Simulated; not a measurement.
InSb:
```xyz
2
Lattice="0.0000 3.2780 3.2780 3.2780 0.0000 3.2780 3.2780 3.2780 0.0000" Properties=species:S:1:pos:R:3 pbc="T T T"
Sb     4.9170     4.9170     4.9170
In     0.0000     0.0000     0.0000
```

Relaxed with r²SCAN. Special points in fractions of this cell's reciprocal vectors: Γ (0.000, 0.000, 0.000); X (0.500, 0.000, 0.500); U (0.625, 0.250, 0.625); K (0.375, 0.375, 0.750); L (0.500, 0.500, 0.500); W (0.500, 0.250, 0.750).

Q: List the band energies nearest the Fermi level at these points for DFT-r²SCAN with spin–orbit coupling with PAW potentials.

A: In eV from the Fermi level; about four levels below and three above (degenerate sets whole), none deeper than 8.9 eV; points with the same levels are listed once.

```csv
k,below,above
Γ,-0.72 -0.72 -0.20 -0.20,0.00 0.00 0.00 0.00
X,-2.57 -2.57 -2.39 -2.39,1.35 1.35 1.41 1.41
U,-3.39 -3.24 -2.13 -2.11,1.63 1.66 3.66
L,-1.46 -1.46 -1.01 -1.01,0.54 0.54 3.78 3.78
W,-3.23 -2.93 -2.93 -2.85,3.27 3.63 4.01
```

Space group F-43m (zinc blende). Symmetry was held in the r²SCAN relaxation; of distortions, only those at the zone centre were tested. The measured gap is 0.26 eV (E0, Γ; static lattice; as given in arXiv:2302.06325), which this level misses. The Fermi level of a semimetal is unsure by some 0.05 eV on such meshes.

Potentials: the later of the program's two PAW sets.
